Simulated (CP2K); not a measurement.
# C2H3N (SMILES CC#N) at PM3

What is the vertical ionisation energy of C2H3N at PM3? 

The results are computed with CP2K 2026.2.

5 further runs of the same task are left out: 5 that didn't finish.

**What was measured.**

From NIST CCCBDB, for the gas: dipole moment 3.92 D.

How close the calculation comes is told below.

### 1 The structure to begin with

C2H3N has 6 atoms, charge 0, and is taken as a singlet. SMILES: `CC#N`. Geometry: relaxed at PBE0-D4/def2-TZVP.

Bond lengths: C1–C2 1.449 Å, C2–N3 1.149 Å, C1–H4 1.091 Å, C1–H5 1.091 Å, C1–H6 1.091 Å. Angles: C1–C2–N3 180.0°, C2–C1–H4 110.1°, C2–C1–H5 110.1°, C2–C1–H6 110.1°, H4–C1–H5 108.8°, H4–C1–H6 108.8°, H5–C1–H6 108.8°.

### 2 The energy at PM3

Input file calc.inp:

```
&FORCE_EVAL
    METHOD QS
    &DFT
        &QS
            METHOD PM3
            EPS_DEFAULT 1.0E-10
            &SE
                &COULOMB
                    CUTOFF [angstrom] 50
                    RC_RANGE [angstrom] 0
                &END
                &EXCHANGE
                    CUTOFF [angstrom] 50
                    RC_RANGE [angstrom] 0
                &END
            &END
        &END
        # no periodic images
        &POISSON
            PERIODIC NONE
            POISSON_SOLVER ANALYTIC
        &END
        # self-consistent field
        &SCF
            SCF_GUESS ATOMIC
            EPS_SCF 1.0E-06
            MAX_SCF 80
            ADDED_MOS 2
            &DIAGONALIZATION
                ALGORITHM STANDARD
            &END
            &MIXING
                METHOD DIRECT_P_MIXING
                ALPHA 0.4
            &END
        &END
        # extra output
        &PRINT
            &MOMENTS
                PERIODIC F
                REFERENCE COM
                MAX_MOMENT 1
            &END
            &MO ON
                ENERGIES T
                OCCUPATION_NUMBERS T
                NDIGITS 6
                &EACH
                    QS_SCF 0
                &END
                ADD_LAST NUMERIC
            &END
            &HIRSHFELD OFF
            &END
        &END
    &END
    &SUBSYS
        &CELL
            ABC 18.5 18.7 18.1
            PERIODIC NONE
        &END
        &COORD
            C     -0.280940     0.335300    -0.214270
            C      0.554920    -0.662210     0.423280
            N      1.217610    -1.453160     0.928690
            H      0.116120     0.582760    -1.199830
            H     -1.297020    -0.044950    -0.329220
            H     -0.310690     1.242250     0.391350
        &END
        &TOPOLOGY
            &CENTER_COORDINATES
            &END
        &END
    &END
&END

&GLOBAL
    PROJECT calc
    RUN_TYPE ENERGY
    PRINT_LEVEL MEDIUM
&END
```

Launch:

```
OMP_NUM_THREADS=1 cp2k.psmp -i calc.inp -o calc.out
```

The program printed:

```text
CP2K| version string:                                       CP2K version 2026.2
[...]
 GLOBAL| Method name                                                        CP2K
[...]
 GLOBAL| Run type                                                         ENERGY
[...]
                             - Atoms:                                          6
[...]
                             - Spherical basis functions:                     15
[...]
 Number of electrons:                                                         16
[...]
     1 P_Mix/Diag. 0.40E+00    0.0     0.75332510       -11.7991837485 -1.18E+01
[...]
    16 DIIS/Diag.  0.16E-06    0.0     0.00000036       -16.3450983853 -1.99E-11
  *** SCF run converged in    16 steps ***
  Core-core repulsion energy [eV]:                            690.13601477832151
  Core Hamiltonian energy [eV]:                              -678.91454911819767
  Two-electron integral energy [eV]:                         -911.98842399274906
  Electronic energy [eV]:                                   -1134.90876111457214
  Total energy [eV]:                                         -444.77274633625075
  Atomic reference energy [eV]:                               445.79276740370778
  Heat of formation [kcal/mol]:                                23.52224647930115
[...]
 SE_DIPOLE| Moment [Debye]          1.83678823      -2.19212501       1.40094295
 SE_DIPOLE| Derivative [a.u.]       0.00000000       0.00000000       0.00000000
 ENERGY| Total FORCE_EVAL ( QS ) energy [hartree]            -16.345098385324768
[...]
```

Run time: 0.22 s. Hardware: 1 thread of Arm Neoverse V2, shared host.

### 3 The doublet cation

Input file gas.inp:

```
&GLOBAL
    PROJECT gas
    RUN_TYPE ENERGY
    PRINT_LEVEL MEDIUM
&END GLOBAL

&FORCE_EVAL
    METHOD QUICKSTEP
    &DFT
        CHARGE 1
        MULTIPLICITY 2
        SPIN_POLARIZED T
        &QS
            METHOD PM3
            EPS_DEFAULT 1.0E-10
            &SE
                &COULOMB
                    CUTOFF [angstrom] 50
                    RC_RANGE [angstrom] 0
                &END COULOMB
                &EXCHANGE
                    CUTOFF [angstrom] 50
                    RC_RANGE [angstrom] 0
                &END EXCHANGE
            &END SE
        &END QS
        &POISSON
            PERIODIC NONE
            POISSON_SOLVER ANALYTIC
        &END POISSON
        # SCF settings
        &SCF
            SCF_GUESS ATOMIC
            EPS_SCF 1.0E-06
            MAX_SCF 80
            ADDED_MOS 2
            &DIAGONALIZATION
                ALGORITHM STANDARD
            &END DIAGONALIZATION
            &MIXING
                METHOD DIRECT_P_MIXING
                ALPHA 0.4
            &END MIXING
        &END SCF
        # extra output
        &PRINT
            &MOMENTS
                PERIODIC F
                REFERENCE COM
                MAX_MOMENT 1
            &END MOMENTS
            &MO ON
                ENERGIES T
                OCCUPATION_NUMBERS T
                NDIGITS 6
                &EACH
                    QS_SCF 0
                &END EACH
                ADD_LAST NUMERIC
            &END MO
            &HIRSHFELD OFF
            &END HIRSHFELD
        &END PRINT
    &END DFT
    # atoms, cell and kinds
    &SUBSYS
        # box in angstrom
        &CELL
            ABC [angstrom] 18.5 18.7 18.1
            PERIODIC NONE
        &END CELL
        &COORD
            C     -0.280940     0.335300    -0.214270
            C      0.554920    -0.662210     0.423280
            N      1.217610    -1.453160     0.928690
            H      0.116120     0.582760    -1.199830
            H     -1.297020    -0.044950    -0.329220
            H     -0.310690     1.242250     0.391350
        &END COORD
        &TOPOLOGY
            &CENTER_COORDINATES
            &END CENTER_COORDINATES
        &END TOPOLOGY
    &END SUBSYS
&END FORCE_EVAL
```

Launch:

```
OMP_NUM_THREADS=1 cp2k.psmp -i gas.inp -o gas.out
```

The program printed:

```text
CP2K| version string:                                       CP2K version 2026.2
[...]
 GLOBAL| Method name                                                        CP2K
[...]
 GLOBAL| Run type                                                         ENERGY
[...]
                             - Atoms:                                          6
[...]
                             - Spherical basis functions:                     15
[...]
 Number of electrons:                                                          8
[...]
     1 P_Mix/Diag. 0.40E+00    0.0     0.37351969       -11.3857355653 -1.14E+01
[...]
    21 DIIS/Diag.  0.22E-06    0.0     0.00000040       -15.8946833166 -3.03E-12
  *** SCF run converged in    21 steps ***
  Core-core repulsion energy [eV]:                            690.13601477832151
  Core Hamiltonian energy [eV]:                              -643.97874823559971
  Two-electron integral energy [eV]:                         -957.34719110054175
  Electronic energy [eV]:                                   -1122.65234378587047
  Total energy [eV]:                                         -432.51632900754907
  Atomic reference energy [eV]:                               445.79276740370778
  Heat of formation [kcal/mol]:                               306.16196692903446
[...]
 SE_DIPOLE| Moment [Debye]          1.68957066      -1.76773219       1.47320894
 SE_DIPOLE| Derivative [a.u.]       0.00000000       0.00000000       0.00000000
 ENERGY| Total FORCE_EVAL ( QS ) energy [hartree]            -15.894683316642084
[...]
```

Run time: 0.24 s. Hardware: 1 thread of Arm Neoverse V2, shared host.

### 4 What came out

Level: PM3.

| quantity | value |
| --- | --- |
| singlet C2H3N: total energy | -16.34510 Eh |
| singlet C2H3N: dipole moment | 3.18 D |
| singlet C2H3N: HOMO energy | -12.43 eV |
| singlet C2H3N: LUMO energy | 1.49 eV |
| singlet C2H3N: HOMO–LUMO gap | 13.92 eV |
| singlet C2H3N: heat of formation | 23.5 kcal/mol |
| doublet cation: total energy | -15.89468 Eh |
| doublet cation: HOMO energy (highest over α and β) | -19.12 eV |
| doublet cation: LUMO energy (lowest over α and β) | -12.08 eV |
| doublet cation: heat of formation | 306.2 kcal/mol |
| vertical ionisation energy (to the doublet cation) | 12.256 eV |

In words: The vertical ionisation energy comes to 12.26 eV (283 kcal/mol). Experiment gives 3.92 D for the dipole moment (NIST CCCBDB), so the computed value is 0.74 D (19 %) too low.
